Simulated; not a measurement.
# NS (doublet): PBE, BLYP, r2SCAN, B97M-V, PBE0, B3LYP, wB97M-V, B2PLYP over vertical spin and charge gaps, def2-QZVPP, part 2 of 3

Gaussian basis; def2-QZVPP, all electrons in the functionals, frozen cores in the correlation of double hybrids and RPA.

### 14 B97M-V, charge 0, doublet

The input, in.yaml:

```yaml
crystal:
  periodic: [false, false, false]
  atoms:
    - {symbol: N, position_ang: [0.000000, 0.000000, 0.000000]}
    - {symbol: S, position_ang: [0.000000, 0.000000, 1.485600]}
basis:
  gaussian: {orbitals: "def2-QZVPP.json"}
magnetization: {spin_polarized: true, initial_magnetization: 1}
hamiltonian: {xc: {name: B97M-V}}
```

Command:

```sh
$ dft run in.yaml --threads 1 --pin off --events-out ev --progress --plain --max-ram 2393MiB
```

Log (excerpt; [...] marks lines left out):

```text
Functional definition: B97M-V
  name "B97M-V"
  cite "Mardirossian & Head-Gordon, J. Chem. Phys. 142, 074111 (2015) doi:10.1063/1.4907719"
  cite "Becke, J. Chem. Phys. 107, 8554 (1997) doi:10.1063/1.475007"
  cite "Vydrov & Van Voorhis, J. Chem. Phys. 133, 244103 (2010) doi:10.1063/1.3521275"
  # Of w^i u^j: cxij and so on, Table III.
[...]
  gx(w, u) = cx00 + cx01*u + cx02*u^2 + (cx10 + cx11*u)*w
[...]
  gos(w, u) = cos00 + cos01*u + cos03*u^3 + cos10*w + cos32*w^3*u^2
[...]
      + integral(e_c_pw_mod_opposite_spin*gos(b97_w_opposite, b97_u_opposite)) + vv10(b, c)
495 factors; their error is unknown
[...]
mean field -12321.31084519 eV, -452.7998218763 hartree, gradient 2.8e-5 eV, S^2 0.756024; 1 other end points of the search recorded, 0 dependent functions left out
reference -12321.31088551 eV, -452.7998233581 hartree; 12, 11 occupied and 115, 116 virtual orbitals, 495 factors
Total energy: -12321.31088551 eV, -452.7998233581 hartree
```

Wall time 7.5 s (1 thread of Arm Neoverse V1, shared host).

From the report: ⟨S²⟩ of the determinant 0.756 (pure doublet: 0.75).

### 15 B97M-V, charge 0, quartet

in.yaml, as its differences from that of step 14:

```diff
@@ -7,3 +7,3 @@
   gaussian: {orbitals: "def2-QZVPP.json"}
-magnetization: {spin_polarized: true, initial_magnetization: 1}
+magnetization: {spin_polarized: true, initial_magnetization: 3}
 hamiltonian: {xc: {name: B97M-V}}
```

Same command.

Log (excerpt; [...] marks lines left out):

```text
Functional definition: B97M-V
  name "B97M-V"
  cite "Mardirossian & Head-Gordon, J. Chem. Phys. 142, 074111 (2015) doi:10.1063/1.4907719"
  cite "Becke, J. Chem. Phys. 107, 8554 (1997) doi:10.1063/1.475007"
  cite "Vydrov & Van Voorhis, J. Chem. Phys. 133, 244103 (2010) doi:10.1063/1.3521275"
  # Of w^i u^j: cxij and so on, Table III.
[...]
  gx(w, u) = cx00 + cx01*u + cx02*u^2 + (cx10 + cx11*u)*w
[...]
  gos(w, u) = cos00 + cos01*u + cos03*u^3 + cos10*w + cos32*w^3*u^2
[...]
      + integral(e_c_pw_mod_opposite_spin*gos(b97_w_opposite, b97_u_opposite)) + vv10(b, c)
495 factors; their error is unknown
[...]
mean field -12317.69252987 eV, -452.6668512408 hartree, gradient 7.1e-6 eV, S^2 3.764479; 7 other end points of the search recorded, 0 dependent functions left out
reference -12317.69257171 eV, -452.6668527783 hartree; 13, 10 occupied and 114, 117 virtual orbitals, 495 factors
Total energy: -12317.69257171 eV, -452.6668527783 hartree
```

Wall time 44 s (1 thread of Arm Neoverse V1, shared host); peak memory 0.25 GiB.

From the report: ⟨S²⟩ of the determinant 3.764 (pure quartet: 3.75).

From charge 0, doublet: +3.618 eV.

### 16 B97M-V, charge 1, singlet

in.yaml, as its differences from that of step 15:

```diff
@@ -7,3 +7,4 @@
   gaussian: {orbitals: "def2-QZVPP.json"}
-magnetization: {spin_polarized: true, initial_magnetization: 3}
+total_charge: 1
+magnetization: {spin_polarized: true, initial_magnetization: 0}
 hamiltonian: {xc: {name: B97M-V}}
```

The command is unchanged.

Log (excerpt; [...] marks lines left out):

```text
Functional definition: B97M-V
  name "B97M-V"
  cite "Mardirossian & Head-Gordon, J. Chem. Phys. 142, 074111 (2015) doi:10.1063/1.4907719"
  cite "Becke, J. Chem. Phys. 107, 8554 (1997) doi:10.1063/1.475007"
  cite "Vydrov & Van Voorhis, J. Chem. Phys. 133, 244103 (2010) doi:10.1063/1.3521275"
  # Of w^i u^j: cxij and so on, Table III.
[...]
  gx(w, u) = cx00 + cx01*u + cx02*u^2 + (cx10 + cx11*u)*w
[...]
  gos(w, u) = cos00 + cos01*u + cos03*u^3 + cos10*w + cos32*w^3*u^2
[...]
      + integral(e_c_pw_mod_opposite_spin*gos(b97_w_opposite, b97_u_opposite)) + vv10(b, c)
495 factors; their error is unknown
[...]
mean field -12312.18131612 eV, -452.4643178711 hartree, gradient 7.0e-6 eV, S^2 0.000000; 1 other end points of the search recorded, 0 dependent functions left out
reference -12312.18135698 eV, -452.4643193726 hartree; 11, 11 occupied and 116, 116 virtual orbitals, 495 factors
Total energy: -12312.18135698 eV, -452.4643193726 hartree
```

Run time: 5.5 s. Hardware: 1 thread of Arm Neoverse V1, shared host.

From the report: ⟨S²⟩ of the determinant 0.000 (pure singlet: 0.00).

From charge 0, doublet: +9.130 eV.

### 17 B97M-V, charge 1, triplet

in.yaml, as its differences from that of step 16:

```diff
@@ -8,3 +8,3 @@
 total_charge: 1
-magnetization: {spin_polarized: true, initial_magnetization: 0}
+magnetization: {spin_polarized: true, initial_magnetization: 2}
 hamiltonian: {xc: {name: B97M-V}}
```

Same command.

Log (excerpt; [...] marks lines left out):

```text
Functional definition: B97M-V
  name "B97M-V"
  cite "Mardirossian & Head-Gordon, J. Chem. Phys. 142, 074111 (2015) doi:10.1063/1.4907719"
  cite "Becke, J. Chem. Phys. 107, 8554 (1997) doi:10.1063/1.475007"
  cite "Vydrov & Van Voorhis, J. Chem. Phys. 133, 244103 (2010) doi:10.1063/1.3521275"
  # Of w^i u^j: cxij and so on, Table III.
[...]
  gx(w, u) = cx00 + cx01*u + cx02*u^2 + (cx10 + cx11*u)*w
[...]
  gos(w, u) = cos00 + cos01*u + cos03*u^3 + cos10*w + cos32*w^3*u^2
[...]
      + integral(e_c_pw_mod_opposite_spin*gos(b97_w_opposite, b97_u_opposite)) + vv10(b, c)
495 factors; their error is unknown
[...]
mean field -12308.31086156 eV, -452.3220812895 hartree, gradient 7.3e-6 eV, S^2 2.010304; 9 other end points of the search recorded, 0 dependent functions left out
reference -12308.31090521 eV, -452.3220828938 hartree; 12, 10 occupied and 115, 117 virtual orbitals, 495 factors
Total energy: -12308.31090521 eV, -452.3220828938 hartree
```

Run time: 34 s. Hardware: 1 thread of Arm Neoverse V1, shared host; peak memory 0.26 GiB.

From the report: ⟨S²⟩ of the determinant 2.010 (pure triplet: 2.00).

From charge 0, doublet: +13.000 eV.

### 18 PBE0, charge 0, doublet

The input, in.yaml:

```yaml
crystal:
  periodic: [false, false, false]
  atoms:
    - {symbol: N, position_ang: [0.000000, 0.000000, 0.000000]}
    - {symbol: S, position_ang: [0.000000, 0.000000, 1.485600]}
basis:
  gaussian: {orbitals: "def2-QZVPP.json"}
magnetization: {spin_polarized: true, initial_magnetization: 1}
hamiltonian: {xc: {name: PBE0}}
output: {orbitals: {seedname: orbitals}}
```

The command is unchanged.

Log (excerpt; [...] marks lines left out):

```text
Functional definition: PBE0
  name "PBE0"
  cite "Adamo & Barone, J. Chem. Phys. 110, 6158 (1999) doi:10.1063/1.478522"
  cite "Perdew, Burke & Ernzerhof, Phys. Rev. Lett. 77, 3865 (1996) doi:10.1103/PhysRevLett.77.3865"
  parent pbe
[...]
543 factors; their error is unknown
[...]
mean field -12318.92130203 eV, -452.7120077849 hartree, gradient 4.0e-5 eV, S^2 0.758783; 0 other end points of the search recorded, 0 dependent functions left out
reference -12318.92132338 eV, -452.7120085696 hartree; 12, 11 occupied and 115, 116 virtual orbitals, 543 factors
Total energy: -12318.92132338 eV, -452.7120085696 hartree
```

Wall time 2.3 s (1 thread of Arm Neoverse V1, shared host).

From the report: ⟨S²⟩ of the determinant 0.759 (pure doublet: 0.75).

### 19 PBE0, charge 0, quartet

in.yaml, as its differences from that of step 18:

```diff
@@ -7,3 +7,3 @@
   gaussian: {orbitals: "def2-QZVPP.json"}
-magnetization: {spin_polarized: true, initial_magnetization: 1}
+magnetization: {spin_polarized: true, initial_magnetization: 3}
 hamiltonian: {xc: {name: PBE0}}
```

Launched as before.

Log (excerpt; [...] marks lines left out):

```text
Functional definition: PBE0
  name "PBE0"
  cite "Adamo & Barone, J. Chem. Phys. 110, 6158 (1999) doi:10.1063/1.478522"
  cite "Perdew, Burke & Ernzerhof, Phys. Rev. Lett. 77, 3865 (1996) doi:10.1103/PhysRevLett.77.3865"
  parent pbe
[...]
543 factors; their error is unknown
[...]
mean field -12315.39827585 eV, -452.5825389605 hartree, gradient 1.0e-6 eV, S^2 3.764263; 2 other end points of the search recorded, 0 dependent functions left out
reference -12315.39829851 eV, -452.5825397935 hartree; 13, 10 occupied and 114, 117 virtual orbitals, 543 factors
Total energy: -12315.39829851 eV, -452.5825397935 hartree
```

Run time: 16 s. Hardware: 1 thread of Arm Neoverse V1, shared host.

From the report: ⟨S²⟩ of the determinant 3.764 (pure quartet: 3.75).

From charge 0, doublet: +3.523 eV.

### 20 PBE0, charge 1, singlet

in.yaml, as its differences from that of step 19:

```diff
@@ -7,3 +7,4 @@
   gaussian: {orbitals: "def2-QZVPP.json"}
-magnetization: {spin_polarized: true, initial_magnetization: 3}
+total_charge: 1
+magnetization: {spin_polarized: true, initial_magnetization: 0}
 hamiltonian: {xc: {name: PBE0}}
```

Same command.

Log (excerpt; [...] marks lines left out):

```text
Functional definition: PBE0
  name "PBE0"
  cite "Adamo & Barone, J. Chem. Phys. 110, 6158 (1999) doi:10.1063/1.478522"
  cite "Perdew, Burke & Ernzerhof, Phys. Rev. Lett. 77, 3865 (1996) doi:10.1103/PhysRevLett.77.3865"
  parent pbe
[...]
543 factors; their error is unknown
[...]
mean field -12309.64980199 eV, -452.3712864426 hartree, gradient 5.6e-5 eV, S^2 0.000000; 1 other end points of the search recorded, 0 dependent functions left out
reference -12309.64982352 eV, -452.3712872339 hartree; 11, 11 occupied and 116, 116 virtual orbitals, 543 factors
Total energy: -12309.64982352 eV, -452.3712872339 hartree
```

Wall time 3 s (1 thread of Arm Neoverse V1, shared host).

From the report: ⟨S²⟩ of the determinant 0.000 (pure singlet: 0.00).

From charge 0, doublet: +9.271 eV.

### 21 PBE0, charge 1, triplet

in.yaml, as its differences from that of step 20:

```diff
@@ -8,3 +8,3 @@
 total_charge: 1
-magnetization: {spin_polarized: true, initial_magnetization: 0}
+magnetization: {spin_polarized: true, initial_magnetization: 2}
 hamiltonian: {xc: {name: PBE0}}
```

The command is unchanged.

Log (excerpt; [...] marks lines left out):

```text
Functional definition: PBE0
  name "PBE0"
  cite "Adamo & Barone, J. Chem. Phys. 110, 6158 (1999) doi:10.1063/1.478522"
  cite "Perdew, Burke & Ernzerhof, Phys. Rev. Lett. 77, 3865 (1996) doi:10.1103/PhysRevLett.77.3865"
  parent pbe
[...]
543 factors; their error is unknown
[...]
mean field -12305.99330460 eV, -452.2369126420 hartree, gradient 7.0e-6 eV, S^2 2.010845; 2 other end points of the search recorded, 0 dependent functions left out
reference -12305.99332773 eV, -452.2369134921 hartree; 12, 10 occupied and 115, 117 virtual orbitals, 543 factors
Total energy: -12305.99332773 eV, -452.2369134921 hartree
```

It took 8.5 s on 1 thread of Arm Neoverse V1, shared host.

From the report: ⟨S²⟩ of the determinant 2.011 (pure triplet: 2.00).

From charge 0, doublet: +12.928 eV.

### 22 B3LYP, charge 0, doublet

The input, in.yaml:

```yaml
crystal:
  periodic: [false, false, false]
  atoms:
    - {symbol: N, position_ang: [0.000000, 0.000000, 0.000000]}
    - {symbol: S, position_ang: [0.000000, 0.000000, 1.485600]}
basis:
  gaussian: {orbitals: "def2-QZVPP.json"}
magnetization: {spin_polarized: true, initial_magnetization: 1}
hamiltonian: {xc: {name: B3LYP}}
```

The command is unchanged.

Log (excerpt; [...] marks lines left out):

```text
Functional definition: B3LYP
  name "B3LYP"
  cite "Stephens, Devlin, Chabalowski & Frisch, J. Phys. Chem. 98, 11623 (1994) doi:10.1021/j100096a001"
  cite "Becke, Phys. Rev. A 38, 3098 (1988) doi:10.1103/PhysRevA.38.3098"
  cite "Lee, Yang & Parr, Phys. Rev. B 37, 785 (1988) doi:10.1103/PhysRevB.37.785"
  cite "Vosko, Wilk & Nusair, Can. J. Phys. 58, 1200 (1980) doi:10.1139/p80-159"
[...]
518 factors; their error is unknown
[...]
mean field -12325.01122675 eV, -452.9358083906 hartree, gradient 8.8e-5 eV, S^2 0.757044; 0 other end points of the search recorded, 0 dependent functions left out
reference -12325.01140763 eV, -452.9358150378 hartree; 12, 11 occupied and 115, 116 virtual orbitals, 518 factors
Total energy: -12325.01140763 eV, -452.9358150378 hartree
```

It took 2.8 s on 1 thread of Arm Neoverse V1, shared host.

From the report: ⟨S²⟩ of the determinant 0.757 (pure doublet: 0.75).

### 23 B3LYP, charge 0, quartet

in.yaml, as its differences from that of step 22:

```diff
@@ -7,3 +7,3 @@
   gaussian: {orbitals: "def2-QZVPP.json"}
-magnetization: {spin_polarized: true, initial_magnetization: 1}
+magnetization: {spin_polarized: true, initial_magnetization: 3}
 hamiltonian: {xc: {name: B3LYP}}
```

The command is unchanged.

Log (excerpt; [...] marks lines left out):

```text
Functional definition: B3LYP
  name "B3LYP"
  cite "Stephens, Devlin, Chabalowski & Frisch, J. Phys. Chem. 98, 11623 (1994) doi:10.1021/j100096a001"
  cite "Becke, Phys. Rev. A 38, 3098 (1988) doi:10.1103/PhysRevA.38.3098"
  cite "Lee, Yang & Parr, Phys. Rev. B 37, 785 (1988) doi:10.1103/PhysRevB.37.785"
  cite "Vosko, Wilk & Nusair, Can. J. Phys. 58, 1200 (1980) doi:10.1139/p80-159"
[...]
518 factors; their error is unknown
[...]
mean field -12321.36500539 eV, -452.8018122270 hartree, gradient 9.3e-6 eV, S^2 3.762006; 5 other end points of the search recorded, 0 dependent functions left out
reference -12321.36518132 eV, -452.8018186922 hartree; 13, 10 occupied and 114, 117 virtual orbitals, 518 factors
Total energy: -12321.36518132 eV, -452.8018186922 hartree
```

Run time: 12 s. Hardware: 1 thread of Arm Neoverse V1, shared host.

From the report: ⟨S²⟩ of the determinant 3.762 (pure quartet: 3.75).

From charge 0, doublet: +3.646 eV.

### 24 B3LYP, charge 1, singlet

in.yaml, as its differences from that of step 23:

```diff
@@ -7,3 +7,4 @@
   gaussian: {orbitals: "def2-QZVPP.json"}
-magnetization: {spin_polarized: true, initial_magnetization: 3}
+total_charge: 1
+magnetization: {spin_polarized: true, initial_magnetization: 0}
 hamiltonian: {xc: {name: B3LYP}}
```

Launched as before.

Log (excerpt; [...] marks lines left out):

```text
Functional definition: B3LYP
  name "B3LYP"
  cite "Stephens, Devlin, Chabalowski & Frisch, J. Phys. Chem. 98, 11623 (1994) doi:10.1021/j100096a001"
  cite "Becke, Phys. Rev. A 38, 3098 (1988) doi:10.1103/PhysRevA.38.3098"
  cite "Lee, Yang & Parr, Phys. Rev. B 37, 785 (1988) doi:10.1103/PhysRevB.37.785"
  cite "Vosko, Wilk & Nusair, Can. J. Phys. 58, 1200 (1980) doi:10.1139/p80-159"
[...]
518 factors; their error is unknown
[...]
mean field -12315.75341572 eV, -452.5955901103 hartree, gradient 2.4e-5 eV, S^2 0.000000; 1 other end points of the search recorded, 0 dependent functions left out
reference -12315.75358916 eV, -452.5955964839 hartree; 11, 11 occupied and 116, 116 virtual orbitals, 518 factors
Total energy: -12315.75358916 eV, -452.5955964839 hartree
```

Wall time 2.5 s (1 thread of Arm Neoverse V1, shared host).

From the report: ⟨S²⟩ of the determinant 0.000 (pure singlet: 0.00).

From charge 0, doublet: +9.258 eV.

### 25 B3LYP, charge 1, triplet

in.yaml, as its differences from that of step 24:

```diff
@@ -8,3 +8,3 @@
 total_charge: 1
-magnetization: {spin_polarized: true, initial_magnetization: 0}
+magnetization: {spin_polarized: true, initial_magnetization: 2}
 hamiltonian: {xc: {name: B3LYP}}
```

Launched as before.

Log (excerpt; [...] marks lines left out):

```text
Functional definition: B3LYP
  name "B3LYP"
  cite "Stephens, Devlin, Chabalowski & Frisch, J. Phys. Chem. 98, 11623 (1994) doi:10.1021/j100096a001"
  cite "Becke, Phys. Rev. A 38, 3098 (1988) doi:10.1103/PhysRevA.38.3098"
  cite "Lee, Yang & Parr, Phys. Rev. B 37, 785 (1988) doi:10.1103/PhysRevB.37.785"
  cite "Vosko, Wilk & Nusair, Can. J. Phys. 58, 1200 (1980) doi:10.1139/p80-159"
[...]
518 factors; their error is unknown
[...]
mean field -12311.95605810 eV, -452.4560397917 hartree, gradient 4.4e-6 eV, S^2 2.008436; 2 other end points of the search recorded, 0 dependent functions left out
reference -12311.95623324 eV, -452.4560462278 hartree; 12, 10 occupied and 115, 117 virtual orbitals, 518 factors
Total energy: -12311.95623324 eV, -452.4560462278 hartree
```

Wall time 8 s (1 thread of Arm Neoverse V1, shared host).

From the report: ⟨S²⟩ of the determinant 2.008 (pure triplet: 2.00).

From charge 0, doublet: +13.055 eV.

[end of part 2 of 3]
